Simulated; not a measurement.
# AlHO (singlet): wB97M-V, B2PLYP, RKS PBE0 over a scan of the scale of all distances, 6-31G, part 3 of 3

Gaussian basis; 6-31G, all electrons in the functionals, frozen cores in the correlation of double hybrids and RPA.

## 16. B2PLYP, 2.014

File in.yaml:

```yaml
crystal:
  periodic: [false, false, false]
  atoms:
    - {symbol: Al, position_ang: [0.000000, 0.000000, 0.017061]}
    - {symbol: O, position_ang: [0.000000, 0.000000, -3.192748]}
    - {symbol: H, position_ang: [0.000000, 0.000000, 3.175687]}
basis:
  gaussian: {orbitals: 6-31G}
magnetization: {spin_polarized: true, initial_magnetization: 0}
hamiltonian: {xc: {name: B2PLYP}}
correlation: {electrons: outside_noble_gas}
```

Run with:

```bash
dft run in.yaml --threads 1 --pin off --events-out ev --progress --plain --max-ram 2393MiB
```

The log of the run, cut to the lines that bear on the results:

```text
Functional definition: B2PLYP
  name "B2PLYP"
  cite "Grimme, J. Chem. Phys. 124, 034108 (2006) doi:10.1063/1.2148954"
  cite "Becke, Phys. Rev. A 38, 3098 (1988) doi:10.1103/PhysRevA.38.3098"
  cite "Lee, Yang & Parr, Phys. Rev. B 37, 785 (1988) doi:10.1103/PhysRevB.37.785"
[...]
245 factors; integrals over basis functions are off by at most 3.6e-4 eV
[...]
mean field -8644.96256107 eV, -317.6965143531 hartree, gradient 9.4e-7 eV, S^2 1.581313; 13 other end points of the search recorded, 0 dependent functions left out
6 core orbitals not correlated: weight in the atoms' cores, before any rotation towards them, 1.000 or more for the frozen orbitals, at most 0.000 for the correlated occupied ones
reference -8644.96270214 eV, -317.6965195374 hartree; 5, 5 occupied and 13, 13 virtual orbitals, 245 factors
second order -3.27302031 eV of doubles, -0.00000000 eV of singles
Total energy: -8645.84641762 eV, -317.7289954824 hartree
```

Wall time 10 s (1 thread of Arm Neoverse N1, shared host).

From the report: ⟨S²⟩ of the determinant 1.581 (pure singlet: 0.00). The determinant is far from a pure spin state, so its energy mixes those of several spin states (harmless only where they are near-degenerate, as at dissociation).

From 1.000: +6.401 eV.

## 17. B2PLYP, 2.410

File in.yaml:

```yaml
crystal:
  periodic: [false, false, false]
  atoms:
    - {symbol: Al, position_ang: [0.000000, 0.000000, 0.020415]}
    - {symbol: O, position_ang: [0.000000, 0.000000, -3.820518]}
    - {symbol: H, position_ang: [0.000000, 0.000000, 3.800102]}
basis:
  gaussian: {orbitals: 6-31G}
magnetization: {spin_polarized: true, initial_magnetization: 0}
hamiltonian: {xc: {name: B2PLYP}}
correlation: {electrons: outside_noble_gas}
```

Launched as before.

The log of the run, cut to the lines that bear on the results:

```text
Functional definition: B2PLYP
  name "B2PLYP"
  cite "Grimme, J. Chem. Phys. 124, 034108 (2006) doi:10.1063/1.2148954"
  cite "Becke, Phys. Rev. A 38, 3098 (1988) doi:10.1103/PhysRevA.38.3098"
  cite "Lee, Yang & Parr, Phys. Rev. B 37, 785 (1988) doi:10.1103/PhysRevB.37.785"
[...]
246 factors; integrals over basis functions are off by at most 3.1e-4 eV
[...]
mean field -8644.74150839 eV, -317.6883908172 hartree, gradient 3.1e-9 eV, S^2 1.856511; 13 other end points of the search recorded, 0 dependent functions left out
6 core orbitals not correlated: weight in the atoms' cores, before any rotation towards them, 1.000 or more for the frozen orbitals, at most 0.000 for the correlated occupied ones
reference -8644.74165775 eV, -317.6883963058 hartree; 5, 5 occupied and 13, 13 virtual orbitals, 246 factors
second order -2.62309169 eV of doubles, -0.00000000 eV of singles
Total energy: -8645.44989250 eV, -317.7144234531 hartree
```

Wall time 11 s (1 thread of Arm Neoverse N1, shared host).

From the report: ⟨S²⟩ of the determinant 1.857 (pure singlet: 0.00). The determinant is far from a pure spin state, so its energy mixes those of several spin states (harmless only where they are near-degenerate, as at dissociation).

From 1.000: +6.797 eV.

## 18. RKS PBE0, 1.127

File in.yaml:

```yaml
crystal:
  periodic: [false, false, false]
  atoms:
    - {symbol: Al, position_ang: [0.000000, 0.000000, 0.009547]}
    - {symbol: O, position_ang: [0.000000, 0.000000, -1.786607]}
    - {symbol: H, position_ang: [0.000000, 0.000000, 1.777060]}
basis:
  gaussian: {orbitals: 6-31G}
hamiltonian: {xc: {name: PBE0}}
```

Same command.

The log of the run, cut to the lines that bear on the results:

```text
Functional definition: PBE0
  name "PBE0"
  cite "Adamo & Barone, J. Chem. Phys. 110, 6158 (1999) doi:10.1063/1.478522"
  cite "Perdew, Burke & Ernzerhof, Phys. Rev. Lett. 77, 3865 (1996) doi:10.1103/PhysRevLett.77.3865"
  parent pbe
[...]
245 factors; integrals over basis functions are off by at most 1.2e-4 eV
[...]
mean field -8651.82224604 eV, -317.9486031264 hartree, gradient 6.2e-6 eV, S^2 0.000000; 0 other end points of the search recorded, 0 dependent functions left out
reference -8651.82227287 eV, -317.9486041124 hartree; 11, 11 occupied and 13, 13 virtual orbitals, 245 factors
Total energy: -8651.82227287 eV, -317.9486041124 hartree
```

Wall time 0.57 s (1 thread of Arm Neoverse N1, shared host).

## 19. RKS PBE0, 1.283

File in.yaml:

```yaml
crystal:
  periodic: [false, false, false]
  atoms:
    - {symbol: Al, position_ang: [0.000000, 0.000000, 0.010868]}
    - {symbol: O, position_ang: [0.000000, 0.000000, -2.033910]}
    - {symbol: H, position_ang: [0.000000, 0.000000, 2.023042]}
basis:
  gaussian: {orbitals: 6-31G}
hamiltonian: {xc: {name: PBE0}}
```

The command is unchanged.

The log of the run, cut to the lines that bear on the results:

```text
Functional definition: PBE0
  name "PBE0"
  cite "Adamo & Barone, J. Chem. Phys. 110, 6158 (1999) doi:10.1063/1.478522"
  cite "Perdew, Burke & Ernzerhof, Phys. Rev. Lett. 77, 3865 (1996) doi:10.1103/PhysRevLett.77.3865"
  parent pbe
[...]
245 factors; integrals over basis functions are off by at most 1.6e-4 eV
[...]
mean field -8650.01201650 eV, -317.8820784178 hartree, gradient 2.0e-5 eV, S^2 0.000000; 0 other end points of the search recorded, 0 dependent functions left out
reference -8650.01204237 eV, -317.8820793682 hartree; 11, 11 occupied and 13, 13 virtual orbitals, 245 factors
Total energy: -8650.01204237 eV, -317.8820793682 hartree
```

Run time: 0.57 s. Hardware: 1 thread of Arm Neoverse N1, shared host.

## 20. RKS PBE0, 1.478

File in.yaml:

```yaml
crystal:
  periodic: [false, false, false]
  atoms:
    - {symbol: Al, position_ang: [0.000000, 0.000000, 0.012520]}
    - {symbol: O, position_ang: [0.000000, 0.000000, -2.343039]}
    - {symbol: H, position_ang: [0.000000, 0.000000, 2.330519]}
basis:
  gaussian: {orbitals: 6-31G}
hamiltonian: {xc: {name: PBE0}}
```

The command is unchanged.

The log of the run, cut to the lines that bear on the results:

```text
Functional definition: PBE0
  name "PBE0"
  cite "Adamo & Barone, J. Chem. Phys. 110, 6158 (1999) doi:10.1063/1.478522"
  cite "Perdew, Burke & Ernzerhof, Phys. Rev. Lett. 77, 3865 (1996) doi:10.1103/PhysRevLett.77.3865"
  parent pbe
[...]
245 factors; integrals over basis functions are off by at most 2.0e-4 eV
[...]
mean field -8647.61012564 eV, -317.7938105567 hartree, gradient 2.3e-5 eV, S^2 0.000000; 0 other end points of the search recorded, 0 dependent functions left out
reference -8647.61015130 eV, -317.7938114995 hartree; 11, 11 occupied and 13, 13 virtual orbitals, 245 factors
Total energy: -8647.61015130 eV, -317.7938114995 hartree
```

Wall time 0.57 s (1 thread of Arm Neoverse N1, shared host).

## 21. RKS PBE0, 1.768

File in.yaml:

```yaml
crystal:
  periodic: [false, false, false]
  atoms:
    - {symbol: Al, position_ang: [0.000000, 0.000000, 0.014977]}
    - {symbol: O, position_ang: [0.000000, 0.000000, -2.802770]}
    - {symbol: H, position_ang: [0.000000, 0.000000, 2.787793]}
basis:
  gaussian: {orbitals: 6-31G}
hamiltonian: {xc: {name: PBE0}}
```

Launched as before.

The log of the run, cut to the lines that bear on the results:

```text
Functional definition: PBE0
  name "PBE0"
  cite "Adamo & Barone, J. Chem. Phys. 110, 6158 (1999) doi:10.1063/1.478522"
  cite "Perdew, Burke & Ernzerhof, Phys. Rev. Lett. 77, 3865 (1996) doi:10.1103/PhysRevLett.77.3865"
  parent pbe
[...]
245 factors; integrals over basis functions are off by at most 2.4e-4 eV
[...]
mean field -8645.16773825 eV, -317.7040544754 hartree, gradient 2.1e-5 eV, S^2 0.000000; 1 other end points of the search recorded, 0 dependent functions left out
reference -8645.16776408 eV, -317.7040554249 hartree; 11, 11 occupied and 13, 13 virtual orbitals, 245 factors
Total energy: -8645.16776408 eV, -317.7040554249 hartree
```

Run time: 0.81 s. Hardware: 1 thread of Arm Neoverse N1, shared host.

## 22. RKS PBE0, 2.014

File in.yaml:

```yaml
crystal:
  periodic: [false, false, false]
  atoms:
    - {symbol: Al, position_ang: [0.000000, 0.000000, 0.017061]}
    - {symbol: O, position_ang: [0.000000, 0.000000, -3.192748]}
    - {symbol: H, position_ang: [0.000000, 0.000000, 3.175687]}
basis:
  gaussian: {orbitals: 6-31G}
hamiltonian: {xc: {name: PBE0}}
```

The command is unchanged.

The log of the run, cut to the lines that bear on the results:

```text
Functional definition: PBE0
  name "PBE0"
  cite "Adamo & Barone, J. Chem. Phys. 110, 6158 (1999) doi:10.1063/1.478522"
  cite "Perdew, Burke & Ernzerhof, Phys. Rev. Lett. 77, 3865 (1996) doi:10.1103/PhysRevLett.77.3865"
  parent pbe
[...]
245 factors; integrals over basis functions are off by at most 3.6e-4 eV
[...]
mean field -8643.96330139 eV, -317.6597922374 hartree, gradient 3.8e-6 eV, S^2 0.000000; 1 other end points of the search recorded, 0 dependent functions left out
reference -8643.96332660 eV, -317.6597931638 hartree; 11, 11 occupied and 13, 13 virtual orbitals, 245 factors
Total energy: -8643.96332660 eV, -317.6597931638 hartree
```

Wall time 0.96 s (1 thread of Arm Neoverse N1, shared host).

## 23. RKS PBE0, 2.410

File in.yaml:

```yaml
crystal:
  periodic: [false, false, false]
  atoms:
    - {symbol: Al, position_ang: [0.000000, 0.000000, 0.020415]}
    - {symbol: O, position_ang: [0.000000, 0.000000, -3.820518]}
    - {symbol: H, position_ang: [0.000000, 0.000000, 3.800102]}
basis:
  gaussian: {orbitals: 6-31G}
hamiltonian: {xc: {name: PBE0}}
```

Same command.

The log of the run, cut to the lines that bear on the results:

```text
Functional definition: PBE0
  name "PBE0"
  cite "Adamo & Barone, J. Chem. Phys. 110, 6158 (1999) doi:10.1063/1.478522"
  cite "Perdew, Burke & Ernzerhof, Phys. Rev. Lett. 77, 3865 (1996) doi:10.1103/PhysRevLett.77.3865"
  parent pbe
[...]
246 factors; integrals over basis functions are off by at most 3.1e-4 eV
[...]
mean field -8642.81273497 eV, -317.6175097014 hartree, gradient 7.2e-6 eV, S^2 0.000000; 4 other end points of the search recorded, 0 dependent functions left out
reference -8642.81276204 eV, -317.6175106962 hartree; 11, 11 occupied and 13, 13 virtual orbitals, 246 factors
Total energy: -8642.81276204 eV, -317.6175106962 hartree
```

Wall time 4.5 s (1 thread of Arm Neoverse N1, shared host).

## 24. The comparison

The yardstick is full CI for this spin, exact in this basis with these frozen cores. It comes from earlier runs at the same points. Energies in eV, counted from 1.000; blanks weren't run or aren't comparable.

| level | 0.871 | 1.000 | 1.127 | 1.283 | 1.478 | 1.768 | 2.014 | 2.410 |
| --- | --- | --- | --- | --- | --- | --- | --- | --- |
| FCI | 2.806 | 0.000 | 0.132 | 1.589 | 3.554 | 4.999 | 5.588 | 6.040 |
| wB97M-V | 2.449 | 0.000 | 0.499 | 2.427 | 4.122 |  |  | 6.853 |
| B2PLYP | 2.649 | 0.000 | 0.273 | 2.618 | 4.182 |  |  | 6.797 |
| RKS PBE0 | 2.532 | 0.000 | 0.404 | 2.214 | 4.616 | 7.059 | 8.263 | 9.414 |

Largest miss and mean time a point (FCI took 7.7 min a point; shared hosts):

| level | largest miss (eV) | where | time a point |
| --- | --- | --- | --- |
| wB97M-V | +0.838 | 1.283 | 23 s |
| B2PLYP | +1.029 | 1.283 | 5.4 s |
| RKS PBE0 | +3.374 | 2.410 | 1.3 s |

## 25. Outcome

This closing draws on all 3 parts.

| quantity | value |
| --- | --- |
| span of the FCI curve | 6.040 eV |
| largest miss, wB97M-V | +0.838 eV (1.283) |
| largest miss, B2PLYP | +1.029 eV (1.283) |
| largest miss, RKS PBE0 | +3.374 eV (2.410) |

**Reading.** Misses are known at 7 of 7 points at best, and only functionals with that many are ranked. RKS PBE0 strays by up to 3.374 eV, at 2.410. Functionals and the yardstick converge differently with the basis, so part of each miss in 6-31G is the basis.
